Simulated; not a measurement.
Antifluorite Mg2Si, treated with r²SCAN (PAW).

Numerical settings: plane-wave cutoff 600 eV, 10×10×10 k mesh, scalar-relativistic PAW data made under PBE.

Computed at the level's own relaxed cell.

```xyz
3
Lattice="0.0000 3.1690 3.1690 3.1690 0.0000 3.1690 3.1690 3.1690 0.0000" Properties=species:S:1:pos:R:3 pbc="T T T"
Mg     1.5845     1.5845     1.5845
Mg     4.7535     4.7535     4.7535
Si     0.0000     0.0000     0.0000
```

Give the elastic tensor (Voigt notation, GPa, ions relaxed, in the Cartesian axes of the cell as printed).


```
  128.1    23.2    23.2     0.0     0.0     0.0
   23.2   128.1    23.2     0.0     0.0     0.0
   23.2    23.2   128.1     0.0     0.0     0.0
    0.0     0.0     0.0    50.3     0.0     0.0
    0.0     0.0     0.0     0.0    50.3     0.0
    0.0     0.0     0.0     0.0     0.0    50.3
```

Measured, for comparison: elastic constant C11 121 GPa, elastic constant C12 22 GPa, elastic constant C44 46 GPa (temperature not stated, not corrected to a static lattice; as tabulated in Råsander and Moram (2015), arXiv:1505.02379). Computed (rounded) less measured: elastic constant C11 +6 %, elastic constant C12 +5 %, elastic constant C44 +9 %. A static lattice is as a rule a little smaller and stiffer than an uncorrected measurement, which can account for part of this.
